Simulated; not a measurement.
With the unnamed program at the LDA level (PAW), Cd in the hcp (Mg type) structure (P6_3/mmc) relaxes to a = 2.921 Å, c = 5.389 Å. Cd has 12 nearest neighbours from 2.92 Å (anticuboctahedral).

Electronic character: metallic (no gap).

An equation-of-state fit gives a bulk modulus of 67.0 GPa. The relaxed-ion elastic constants in GPa are C11 = 135, C12 = 59.1, C13 = 52.0, C33 = 68.0, C44 = 20.7. The elastic constants imply a Debye temperature near 205 K.

Measured, for comparison: V (Å³/atom) 21.01 [static lattice; 0 K; as given in K. Lejaeghere, V. Van Speybroeck, G. Van Oost et al., Critical reviews in solid state and materials sciences (2013), arXiv:1204.2733] against 19.91; B₀ (GPa) 53.8 [static lattice; 0 K; as given in Vázquez-Parga, Fernández-Martínez, Viñes, J. Chem. Theory Comput. (2023), doi:10.1021/acs.jctc.3c00612] against 67.0; C11 (GPa) 114 [temperature not stated; as given in Daniel N. Blaschke, Materials (2019), arXiv:1902.02451] against 135. The calculation is for a static lattice.

Symmetry was held in the LDA relaxation. As this level gives no gap, shear constants depend on the k-mesh and smearing (Fermi–Dirac, 0.1 eV here). Axis ratios of metals converge slowly with the k-mesh, so a and c are less sure than the volume. On the denser mesh and wider smearing of the elastic run this cell carries a stress of 0.4 GPa. Spin–orbit coupling is left out wherever it is not named.

Potentials: the later of the program's two PAW sets.
